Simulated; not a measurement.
# H3O+ (singlet): CAM-B3LYP, wB97M-V over a scan of the distance O1–H4, 6-31G

Aim: run H3O+ (singlet) with these functionals over a scan of the distance O1–H4, and hold them against the top wave-function level at the same points.

Computed with an electronic-structure code, Gaussian basis. Level: 6-31G, all electrons in the functionals.

To be run: CAM-B3LYP, wB97M-V, at 0.784 Å; 0.861 Å; 0.978 Å; 1.095 Å; 1.182 Å; 1.347 Å; 1.573 Å; 1.818 Å; 2.164 Å; 2.625 Å; 3.298 Å.

22 further runs of the same task are left out: 2 for a known fault of the program, 11 that didn't finish, 9 set aside as unsound or not needed.

## (1) The geometry

The geometry derives from a PBE0/def2-TZVP stationary point (not a proven minimum). One bond is set to the value named and the two fragments are kept rigid.

4 atoms, charge 1, spin multiplicity 1.

Atoms are counted from 1 here; the program's logs count them from 0.

Bond lengths: O1–H2 0.978 Å, O1–H3 0.978 Å, O1–H4 0.978 Å. Angles: H2–O1–H3 113.0°, H2–O1–H4 113.0°, H3–O1–H4 113.0°.

No dispersion term is added; wB97M-V holds VV10 nonlocal correlation.

The geometry shown and the zero of energy belong to the point 0.978 Å. The yardstick, FCI, and other wave-function levels (R restricted, U unrestricted, valence and pair active spaces) come from earlier runs.

## (2) CAM-B3LYP, 0.784 Å

in.yaml reads:

```yaml
crystal:
  periodic: [false, false, false]
  atoms:
    - {symbol: O, position_ang: [-0.004683, -0.008749, -0.039145]}
    - {symbol: H, position_ang: [0.936191, 0.005524, 0.228083]}
    - {symbol: H, position_ang: [-0.488385, 0.800776, 0.220778]}
    - {symbol: H, position_ang: [-0.373468, -0.667428, 0.172502]}
basis:
  gaussian: {orbitals: 6-31G}
total_charge: 1
hamiltonian: {xc: {name: CAM-B3LYP}}
```

Run with:

```bash
$ dft run in.yaml --threads 1 --pin off --events-out ev --progress --plain --max-ram 2393MiB
```

Log:

```text
Functional definition: CAM-B3LYP
  name "CAM-B3LYP"
  cite "Yanai, Tew & Handy, Chem. Phys. Lett. 393, 51 (2004) doi:10.1016/j.cplett.2004.06.011"
  cite "Iikura, Tsuneda, Yanai & Hirao, J. Chem. Phys. 115, 3540 (2001) doi:10.1063/1.1383587"
  cite "Becke, Phys. Rev. A 38, 3098 (1988) doi:10.1103/PhysRevA.38.3098"
  cite "Lee, Yang & Parr, Phys. Rev. B 37, 785 (1988) doi:10.1103/PhysRevB.37.785"
  cite "Vosko, Wilk & Nusair, Can. J. Phys. 58, 1200 (1980) doi:10.1139/p80-159"
  parameter alpha = 0.19
  parameter beta = 0.46
  parameter omega = 0.33/bohr
  parameter ac = 0.81
  # Exact exchange under (alpha + beta erf(omega r))/r, Becke's under what is left of 1/r.
  exchange = (1 - alpha - beta)*b88_x + beta*b88_x_sr(omega) + alpha*exact_x + beta*exact_x_lr(omega)
  correlation = (1 - ac)*vwn5_c + ac*lyp_c
171 factors; integrals over basis functions are off by at most 6.3e-4 eV
93 factors; integrals over basis functions are off by at most 9.8e-6 eV
mean field evaluation 1: about -2073.2587 eV, gradient 8.1e1 eV
mean field evaluation 2: about -2072.9055 eV, gradient 8.3e1 eV
mean field evaluation 4: about -2083.9914 eV, gradient 1.1e-1 eV
mean field evaluation 8: about -2083.9782 eV, gradient 1.0e-3 eV
mean field -2083.97819824 eV, -76.5847862142 hartree, gradient 1.4e-5 eV, S^2 0.000000; 0 other end points of the search recorded, 0 dependent functions left out
reference -2083.97824121 eV, -76.5847877934 hartree; 5, 5 occupied and 10, 10 virtual orbitals, 171 factors
Total energy: -2083.97824121 eV, -76.5847877934 hartree
```

Wall time 0.27 s (1 thread of Arm Neoverse V1, shared host).

## (3) CAM-B3LYP, 0.861 Å

in.yaml reads:

```yaml
crystal:
  periodic: [false, false, false]
  atoms:
    - {symbol: O, position_ang: [-0.002764, -0.005321, -0.040246]}
    - {symbol: H, position_ang: [0.938110, 0.008952, 0.226982]}
    - {symbol: H, position_ang: [-0.486466, 0.804204, 0.219677]}
    - {symbol: H, position_ang: [-0.407769, -0.728692, 0.192188]}
basis:
  gaussian: {orbitals: 6-31G}
total_charge: 1
hamiltonian: {xc: {name: CAM-B3LYP}}
```

Launched as before.

Log, cut to the lines that bear on the results:

```text
Functional definition: CAM-B3LYP
  name "CAM-B3LYP"
  cite "Yanai, Tew & Handy, Chem. Phys. Lett. 393, 51 (2004) doi:10.1016/j.cplett.2004.06.011"
  cite "Iikura, Tsuneda, Yanai & Hirao, J. Chem. Phys. 115, 3540 (2001) doi:10.1063/1.1383587"
  cite "Becke, Phys. Rev. A 38, 3098 (1988) doi:10.1103/PhysRevA.38.3098"
  cite "Lee, Yang & Parr, Phys. Rev. B 37, 785 (1988) doi:10.1103/PhysRevB.37.785"
  cite "Vosko, Wilk & Nusair, Can. J. Phys. 58, 1200 (1980) doi:10.1139/p80-159"
[...]
  # Exact exchange under (alpha + beta erf(omega r))/r, Becke's under what is left of 1/r.
[...]
171 factors; integrals over basis functions are off by at most 4.8e-4 eV
93 factors; integrals over basis functions are off by at most 9.9e-6 eV
[...]
mean field -2085.04877206 eV, -76.6241290764 hartree, gradient 1.3e-5 eV, S^2 0.000000; 0 other end points of the search recorded, 0 dependent functions left out
reference -2085.04881654 eV, -76.6241307111 hartree; 5, 5 occupied and 10, 10 virtual orbitals, 171 factors
Total energy: -2085.04881654 eV, -76.6241307111 hartree
```

Wall time 0.24 s (1 thread of Arm Neoverse V1, shared host).

## (4) CAM-B3LYP, 0.978 Å

in.yaml reads:

```yaml
crystal:
  periodic: [false, false, false]
  atoms:
    - {symbol: O, position_ang: [0.000157, -0.000104, -0.041923]}
    - {symbol: H, position_ang: [0.941031, 0.014170, 0.225305]}
    - {symbol: H, position_ang: [-0.483545, 0.809421, 0.218000]}
    - {symbol: H, position_ang: [-0.459974, -0.821935, 0.222149]}
basis:
  gaussian: {orbitals: 6-31G}
total_charge: 1
hamiltonian: {xc: {name: CAM-B3LYP}}
```

Same command.

Log, cut to the lines that bear on the results:

```text
Functional definition: CAM-B3LYP
  name "CAM-B3LYP"
  cite "Yanai, Tew & Handy, Chem. Phys. Lett. 393, 51 (2004) doi:10.1016/j.cplett.2004.06.011"
  cite "Iikura, Tsuneda, Yanai & Hirao, J. Chem. Phys. 115, 3540 (2001) doi:10.1063/1.1383587"
  cite "Becke, Phys. Rev. A 38, 3098 (1988) doi:10.1103/PhysRevA.38.3098"
  cite "Lee, Yang & Parr, Phys. Rev. B 37, 785 (1988) doi:10.1103/PhysRevB.37.785"
  cite "Vosko, Wilk & Nusair, Can. J. Phys. 58, 1200 (1980) doi:10.1139/p80-159"
[...]
  # Exact exchange under (alpha + beta erf(omega r))/r, Becke's under what is left of 1/r.
[...]
171 factors; integrals over basis functions are off by at most 2.9e-4 eV
93 factors; integrals over basis functions are off by at most 1.0e-5 eV
[...]
mean field -2085.53875241 eV, -76.6421355221 hartree, gradient 1.9e-5 eV, S^2 0.000000; 0 other end points of the search recorded, 0 dependent functions left out
reference -2085.53880012 eV, -76.6421372756 hartree; 5, 5 occupied and 10, 10 virtual orbitals, 171 factors
Total energy: -2085.53880012 eV, -76.6421372756 hartree
```

Wall time 0.24 s (1 thread of Arm Neoverse V1, shared host).

## (5) CAM-B3LYP, 1.095 Å

in.yaml reads:

```yaml
crystal:
  periodic: [false, false, false]
  atoms:
    - {symbol: O, position_ang: [0.003068, 0.005095, -0.043593]}
    - {symbol: H, position_ang: [0.943942, 0.019369, 0.223635]}
    - {symbol: H, position_ang: [-0.480634, 0.814621, 0.216330]}
    - {symbol: H, position_ang: [-0.512008, -0.914872, 0.252011]}
basis:
  gaussian: {orbitals: 6-31G}
total_charge: 1
hamiltonian: {xc: {name: CAM-B3LYP}}
```

The command is unchanged.

Log, cut to the lines that bear on the results:

```text
Functional definition: CAM-B3LYP
  name "CAM-B3LYP"
  cite "Yanai, Tew & Handy, Chem. Phys. Lett. 393, 51 (2004) doi:10.1016/j.cplett.2004.06.011"
  cite "Iikura, Tsuneda, Yanai & Hirao, J. Chem. Phys. 115, 3540 (2001) doi:10.1063/1.1383587"
  cite "Becke, Phys. Rev. A 38, 3098 (1988) doi:10.1103/PhysRevA.38.3098"
  cite "Lee, Yang & Parr, Phys. Rev. B 37, 785 (1988) doi:10.1103/PhysRevB.37.785"
  cite "Vosko, Wilk & Nusair, Can. J. Phys. 58, 1200 (1980) doi:10.1139/p80-159"
[...]
  # Exact exchange under (alpha + beta erf(omega r))/r, Becke's under what is left of 1/r.
[...]
171 factors; integrals over basis functions are off by at most 2.6e-4 eV
93 factors; integrals over basis functions are off by at most 1.2e-5 eV
[...]
mean field -2085.33871466 eV, -76.6347842703 hartree, gradient 4.3e-5 eV, S^2 0.000000; 0 other end points of the search recorded, 0 dependent functions left out
reference -2085.33876277 eV, -76.6347860383 hartree; 5, 5 occupied and 10, 10 virtual orbitals, 171 factors
Total energy: -2085.33876277 eV, -76.6347860383 hartree
```

It took 0.24 s on 1 thread of Arm Neoverse V1, shared host.

From 0.978 Å: +0.200 eV.

## (6) CAM-B3LYP, 1.182 Å

in.yaml reads:

```yaml
crystal:
  periodic: [false, false, false]
  atoms:
    - {symbol: O, position_ang: [0.005236, 0.008968, -0.044838]}
    - {symbol: H, position_ang: [0.946110, 0.023241, 0.222390]}
    - {symbol: H, position_ang: [-0.478466, 0.818493, 0.215085]}
    - {symbol: H, position_ang: [-0.550764, -0.984092, 0.274253]}
basis:
  gaussian: {orbitals: 6-31G}
total_charge: 1
hamiltonian: {xc: {name: CAM-B3LYP}}
```

Same command.

Log, cut to the lines that bear on the results:

```text
Functional definition: CAM-B3LYP
  name "CAM-B3LYP"
  cite "Yanai, Tew & Handy, Chem. Phys. Lett. 393, 51 (2004) doi:10.1016/j.cplett.2004.06.011"
  cite "Iikura, Tsuneda, Yanai & Hirao, J. Chem. Phys. 115, 3540 (2001) doi:10.1063/1.1383587"
  cite "Becke, Phys. Rev. A 38, 3098 (1988) doi:10.1103/PhysRevA.38.3098"
  cite "Lee, Yang & Parr, Phys. Rev. B 37, 785 (1988) doi:10.1103/PhysRevB.37.785"
  cite "Vosko, Wilk & Nusair, Can. J. Phys. 58, 1200 (1980) doi:10.1139/p80-159"
[...]
  # Exact exchange under (alpha + beta erf(omega r))/r, Becke's under what is left of 1/r.
[...]
171 factors; integrals over basis functions are off by at most 2.6e-4 eV
93 factors; integrals over basis functions are off by at most 1.4e-5 eV
[...]
mean field -2084.98492670 eV, -76.6217828027 hartree, gradient 5.8e-5 eV, S^2 0.000000; 0 other end points of the search recorded, 0 dependent functions left out
reference -2084.98497446 eV, -76.6217845578 hartree; 5, 5 occupied and 10, 10 virtual orbitals, 171 factors
Total energy: -2084.98497446 eV, -76.6217845578 hartree
```

It took 0.27 s on 1 thread of Arm Neoverse V1, shared host.

From 0.978 Å: +0.554 eV.

## (7) CAM-B3LYP, 1.347 Å

in.yaml reads:

```yaml
crystal:
  periodic: [false, false, false]
  atoms:
    - {symbol: O, position_ang: [0.009349, 0.016313, -0.047198]}
    - {symbol: H, position_ang: [0.950223, 0.030586, 0.220030]}
    - {symbol: H, position_ang: [-0.474353, 0.825838, 0.212725]}
    - {symbol: H, position_ang: [-0.624266, -1.115372, 0.316436]}
basis:
  gaussian: {orbitals: 6-31G}
total_charge: 1
hamiltonian: {xc: {name: CAM-B3LYP}}
```

Same command.

Log, cut to the lines that bear on the results:

```text
Functional definition: CAM-B3LYP
  name "CAM-B3LYP"
  cite "Yanai, Tew & Handy, Chem. Phys. Lett. 393, 51 (2004) doi:10.1016/j.cplett.2004.06.011"
  cite "Iikura, Tsuneda, Yanai & Hirao, J. Chem. Phys. 115, 3540 (2001) doi:10.1063/1.1383587"
  cite "Becke, Phys. Rev. A 38, 3098 (1988) doi:10.1103/PhysRevA.38.3098"
  cite "Lee, Yang & Parr, Phys. Rev. B 37, 785 (1988) doi:10.1103/PhysRevB.37.785"
  cite "Vosko, Wilk & Nusair, Can. J. Phys. 58, 1200 (1980) doi:10.1139/p80-159"
[...]
  # Exact exchange under (alpha + beta erf(omega r))/r, Becke's under what is left of 1/r.
[...]
171 factors; integrals over basis functions are off by at most 2.7e-4 eV
93 factors; integrals over basis functions are off by at most 1.8e-5 eV
[...]
mean field -2084.14129551 eV, -76.5907799284 hartree, gradient 3.8e-5 eV, S^2 0.000000; 0 other end points of the search recorded, 0 dependent functions left out
reference -2084.14134767 eV, -76.5907818450 hartree; 5, 5 occupied and 10, 10 virtual orbitals, 171 factors
Total energy: -2084.14134767 eV, -76.5907818450 hartree
```

It took 0.27 s on 1 thread of Arm Neoverse V1, shared host.

From 0.978 Å: +1.397 eV.

## (8) CAM-B3LYP, 1.573 Å

in.yaml reads:

```yaml
crystal:
  periodic: [false, false, false]
  atoms:
    - {symbol: O, position_ang: [0.014981, 0.026374, -0.050431]}
    - {symbol: H, position_ang: [0.955855, 0.040647, 0.216797]}
    - {symbol: H, position_ang: [-0.468721, 0.835899, 0.209492]}
    - {symbol: H, position_ang: [-0.724941, -1.295186, 0.374214]}
basis:
  gaussian: {orbitals: 6-31G}
total_charge: 1
hamiltonian: {xc: {name: CAM-B3LYP}}
```

Launched as before.

Log, cut to the lines that bear on the results:

```text
Functional definition: CAM-B3LYP
  name "CAM-B3LYP"
  cite "Yanai, Tew & Handy, Chem. Phys. Lett. 393, 51 (2004) doi:10.1016/j.cplett.2004.06.011"
  cite "Iikura, Tsuneda, Yanai & Hirao, J. Chem. Phys. 115, 3540 (2001) doi:10.1063/1.1383587"
  cite "Becke, Phys. Rev. A 38, 3098 (1988) doi:10.1103/PhysRevA.38.3098"
  cite "Lee, Yang & Parr, Phys. Rev. B 37, 785 (1988) doi:10.1103/PhysRevB.37.785"
  cite "Vosko, Wilk & Nusair, Can. J. Phys. 58, 1200 (1980) doi:10.1139/p80-159"
[...]
  # Exact exchange under (alpha + beta erf(omega r))/r, Becke's under what is left of 1/r.
[...]
171 factors; integrals over basis functions are off by at most 3.0e-4 eV
93 factors; integrals over basis functions are off by at most 2.3e-5 eV
[...]
mean field -2082.96937018 eV, -76.5477124669 hartree, gradient 1.7e-5 eV, S^2 0.000000; 0 other end points of the search recorded, 0 dependent functions left out
reference -2082.96942524 eV, -76.5477144901 hartree; 5, 5 occupied and 10, 10 virtual orbitals, 171 factors
Total energy: -2082.96942524 eV, -76.5477144901 hartree
```

It took 0.27 s on 1 thread of Arm Neoverse V1, shared host.

From 0.978 Å: +2.569 eV.

## (9) CAM-B3LYP, 1.818 Å

in.yaml reads:

```yaml
crystal:
  periodic: [false, false, false]
  atoms:
    - {symbol: O, position_ang: [0.021088, 0.037280, -0.053935]}
    - {symbol: H, position_ang: [0.961962, 0.051553, 0.213293]}
    - {symbol: H, position_ang: [-0.462614, 0.846805, 0.205988]}
    - {symbol: H, position_ang: [-0.834080, -1.490118, 0.436849]}
basis:
  gaussian: {orbitals: 6-31G}
total_charge: 1
magnetization: {spin_polarized: true, initial_magnetization: 0}
hamiltonian: {xc: {name: CAM-B3LYP}}
```

Launched as before.

Log, cut to the lines that bear on the results:

```text
Functional definition: CAM-B3LYP
  name "CAM-B3LYP"
  cite "Yanai, Tew & Handy, Chem. Phys. Lett. 393, 51 (2004) doi:10.1016/j.cplett.2004.06.011"
  cite "Iikura, Tsuneda, Yanai & Hirao, J. Chem. Phys. 115, 3540 (2001) doi:10.1063/1.1383587"
  cite "Becke, Phys. Rev. A 38, 3098 (1988) doi:10.1103/PhysRevA.38.3098"
  cite "Lee, Yang & Parr, Phys. Rev. B 37, 785 (1988) doi:10.1103/PhysRevB.37.785"
  cite "Vosko, Wilk & Nusair, Can. J. Phys. 58, 1200 (1980) doi:10.1139/p80-159"
[...]
  # Exact exchange under (alpha + beta erf(omega r))/r, Becke's under what is left of 1/r.
[...]
171 factors; integrals over basis functions are off by at most 2.8e-4 eV
93 factors; integrals over basis functions are off by at most 2.8e-5 eV
[...]
mean field -2081.87629218 eV, -76.5075425912 hartree, gradient 3.7e-6 eV, S^2 0.000000; 1 other end points of the search recorded, 0 dependent functions left out
reference -2081.87634495 eV, -76.5075445303 hartree; 5, 5 occupied and 10, 10 virtual orbitals, 171 factors
Total energy: -2081.87634495 eV, -76.5075445303 hartree
```

Run time: 0.48 s. Hardware: 1 thread of Arm Neoverse V1, shared host.

From the report: ⟨S²⟩ of the determinant 0.000 (pure singlet: 0.00).

From 0.978 Å: +3.662 eV.

## (10) CAM-B3LYP, 2.164 Å

in.yaml reads:

```yaml
crystal:
  periodic: [false, false, false]
  atoms:
    - {symbol: O, position_ang: [0.029711, 0.052682, -0.058884]}
    - {symbol: H, position_ang: [0.970585, 0.066955, 0.208344]}
    - {symbol: H, position_ang: [-0.453991, 0.862207, 0.201039]}
    - {symbol: H, position_ang: [-0.988211, -1.765408, 0.525305]}
basis:
  gaussian: {orbitals: 6-31G}
total_charge: 1
magnetization: {spin_polarized: true, initial_magnetization: 0}
hamiltonian: {xc: {name: CAM-B3LYP}}
```

Same command.

Log, cut to the lines that bear on the results:

```text
Functional definition: CAM-B3LYP
  name "CAM-B3LYP"
  cite "Yanai, Tew & Handy, Chem. Phys. Lett. 393, 51 (2004) doi:10.1016/j.cplett.2004.06.011"
  cite "Iikura, Tsuneda, Yanai & Hirao, J. Chem. Phys. 115, 3540 (2001) doi:10.1063/1.1383587"
  cite "Becke, Phys. Rev. A 38, 3098 (1988) doi:10.1103/PhysRevA.38.3098"
  cite "Lee, Yang & Parr, Phys. Rev. B 37, 785 (1988) doi:10.1103/PhysRevB.37.785"
  cite "Vosko, Wilk & Nusair, Can. J. Phys. 58, 1200 (1980) doi:10.1139/p80-159"
[...]
  # Exact exchange under (alpha + beta erf(omega r))/r, Becke's under what is left of 1/r.
[...]
171 factors; integrals over basis functions are off by at most 3.1e-4 eV
93 factors; integrals over basis functions are off by at most 3.1e-5 eV
[...]
mean field -2080.84243134 eV, -76.4695489060 hartree, gradient 2.1e-5 eV, S^2 0.279799; 1 other end points of the search recorded, 0 dependent functions left out
reference -2080.84248329 eV, -76.4695508152 hartree; 5, 5 occupied and 10, 10 virtual orbitals, 171 factors
Total energy: -2080.84248329 eV, -76.4695508152 hartree
```

Run time: 0.66 s. Hardware: 1 thread of Arm Neoverse V1, shared host.

From the report: ⟨S²⟩ of the determinant 0.280 (pure singlet: 0.00).

From 0.978 Å: +4.696 eV.

## (11) CAM-B3LYP, 2.625 Å

in.yaml reads:

```yaml
crystal:
  periodic: [false, false, false]
  atoms:
    - {symbol: O, position_ang: [0.041201, 0.073204, -0.065478]}
    - {symbol: H, position_ang: [0.982075, 0.087477, 0.201750]}
    - {symbol: H, position_ang: [-0.442501, 0.882729, 0.194445]}
    - {symbol: H, position_ang: [-1.193571, -2.132197, 0.643162]}
basis:
  gaussian: {orbitals: 6-31G}
total_charge: 1
magnetization: {spin_polarized: true, initial_magnetization: 0}
hamiltonian: {xc: {name: CAM-B3LYP}}
```

Launched as before.

Log, cut to the lines that bear on the results:

```text
Functional definition: CAM-B3LYP
  name "CAM-B3LYP"
  cite "Yanai, Tew & Handy, Chem. Phys. Lett. 393, 51 (2004) doi:10.1016/j.cplett.2004.06.011"
  cite "Iikura, Tsuneda, Yanai & Hirao, J. Chem. Phys. 115, 3540 (2001) doi:10.1063/1.1383587"
  cite "Becke, Phys. Rev. A 38, 3098 (1988) doi:10.1103/PhysRevA.38.3098"
  cite "Lee, Yang & Parr, Phys. Rev. B 37, 785 (1988) doi:10.1103/PhysRevB.37.785"
  cite "Vosko, Wilk & Nusair, Can. J. Phys. 58, 1200 (1980) doi:10.1139/p80-159"
[...]
  # Exact exchange under (alpha + beta erf(omega r))/r, Becke's under what is left of 1/r.
[...]
173 factors; integrals over basis functions are off by at most 2.9e-4 eV
93 factors; integrals over basis functions are off by at most 3.9e-5 eV
[...]
mean field -2080.20668321 eV, -76.4461855934 hartree, gradient 1.2e-5 eV, S^2 0.491595; 3 other end points of the search recorded, 0 dependent functions left out
reference -2080.20674178 eV, -76.4461877455 hartree; 5, 5 occupied and 10, 10 virtual orbitals, 173 factors
Total energy: -2080.20674178 eV, -76.4461877455 hartree
```

It took 1.1 s on 1 thread of Arm Neoverse V1, shared host.

From the report: ⟨S²⟩ of the determinant 0.492 (pure singlet: 0.00).

From 0.978 Å: +5.332 eV.

## (12) CAM-B3LYP, 3.298 Å

in.yaml reads:

```yaml
crystal:
  periodic: [false, false, false]
  atoms:
    - {symbol: O, position_ang: [0.057974, 0.103163, -0.075104]}
    - {symbol: H, position_ang: [0.998848, 0.117436, 0.192124]}
    - {symbol: H, position_ang: [-0.425728, 0.912688, 0.184819]}
    - {symbol: H, position_ang: [-1.493369, -2.667661, 0.815218]}
basis:
  gaussian: {orbitals: 6-31G}
total_charge: 1
magnetization: {spin_polarized: true, initial_magnetization: 0}
hamiltonian: {xc: {name: CAM-B3LYP}}
```

The command is unchanged.

Log, cut to the lines that bear on the results:

```text
Functional definition: CAM-B3LYP
  name "CAM-B3LYP"
  cite "Yanai, Tew & Handy, Chem. Phys. Lett. 393, 51 (2004) doi:10.1016/j.cplett.2004.06.011"
  cite "Iikura, Tsuneda, Yanai & Hirao, J. Chem. Phys. 115, 3540 (2001) doi:10.1063/1.1383587"
  cite "Becke, Phys. Rev. A 38, 3098 (1988) doi:10.1103/PhysRevA.38.3098"
  cite "Lee, Yang & Parr, Phys. Rev. B 37, 785 (1988) doi:10.1103/PhysRevB.37.785"
  cite "Vosko, Wilk & Nusair, Can. J. Phys. 58, 1200 (1980) doi:10.1139/p80-159"
[...]
  # Exact exchange under (alpha + beta erf(omega r))/r, Becke's under what is left of 1/r.
[...]
172 factors; integrals over basis functions are off by at most 2.9e-4 eV
93 factors; integrals over basis functions are off by at most 3.0e-5 eV
[...]
mean field -2079.85784882 eV, -76.4333661660 hartree, gradient 2.6e-5 eV, S^2 0.587540; 4 other end points of the search recorded, 0 dependent functions left out
reference -2079.85791286 eV, -76.4333685193 hartree; 5, 5 occupied and 10, 10 virtual orbitals, 172 factors
Total energy: -2079.85791286 eV, -76.4333685193 hartree
```

Wall time 1.2 s (1 thread of Arm Neoverse V1, shared host).

From the report: ⟨S²⟩ of the determinant 0.588 (pure singlet: 0.00). The determinant is far from a pure spin state, so its energy mixes those of several spin states (harmless only where they are near-degenerate, as at dissociation).

From 0.978 Å: +5.681 eV.

## (13) wB97M-V, 0.784 Å

in.yaml reads:

```yaml
crystal:
  periodic: [false, false, false]
  atoms:
    - {symbol: O, position_ang: [-0.004683, -0.008749, -0.039145]}
    - {symbol: H, position_ang: [0.936191, 0.005524, 0.228083]}
    - {symbol: H, position_ang: [-0.488385, 0.800776, 0.220778]}
    - {symbol: H, position_ang: [-0.373468, -0.667428, 0.172502]}
basis:
  gaussian: {orbitals: 6-31G}
total_charge: 1
hamiltonian: {xc: {name: wB97M-V}}
output: {forces: true, orbitals: {seedname: orbitals}}
```

The command is unchanged.

Log, cut to the lines that bear on the results:

```text
Functional definition: wB97M-V
  name "wB97M-V"
  cite "Mardirossian & Head-Gordon, J. Chem. Phys. 144, 214110 (2016) doi:10.1063/1.4952647"
  cite "Becke, J. Chem. Phys. 107, 8554 (1997) doi:10.1063/1.475007"
  cite "Vydrov & Van Voorhis, J. Chem. Phys. 133, 244103 (2010) doi:10.1063/1.3521275"
  # Of w^i u^j: cxij and so on, Table III.
[...]
  gx(w, u) = 1 - cx + cx01*u + cx10*w
  gss(w, u) = css00 + css04*u^4 + css10*w + css20*w^2 + css43*w^4*u^3
  gos(w, u) = cos00 + cos10*w + (cos20 + cos21*u)*w^2 + (cos60 + cos61*u)*w^6
[...]
      + integral(e_c_pw_mod_opposite_spin*gos(b97_w_opposite, b97_u_opposite)) + vv10(b, c)
171 factors; integrals over basis functions are off by at most 6.3e-4 eV
78 factors; integrals over basis functions are off by at most 4.8e-6 eV
[...]
mean field -2083.85084701 eV, -76.5801061428 hartree, gradient 4.6e-5 eV, S^2 0.000000; 0 other end points of the search recorded, 0 dependent functions left out
[...]
reference -2083.85085989 eV, -76.5801066162 hartree; 5, 5 occupied and 10, 10 virtual orbitals, 171 factors
Total energy: -2083.85085989 eV, -76.5801066162 hartree
Atom 0 at    -0.004683    -0.008749    -0.039145 Å, force     8.927432    15.961979    -3.286350 eV/Å
Atom 1 at     0.936191     0.005524     0.228083 Å, force     0.606453     0.142817    -0.547032 eV/Å
Atom 2 at    -0.488385     0.800776     0.220778 Å, force    -0.192418     0.588777    -0.551129 eV/Å
Atom 3 at    -0.373468    -0.667428     0.172502 Å, force    -9.341467   -16.693574     4.384510 eV/Å
Dipole moment:     0.039597     0.074399     0.377478 e Å
```

It took 0.96 s on 1 thread of Arm Neoverse V1, shared host.

(Part 1 of 2 ends here.)
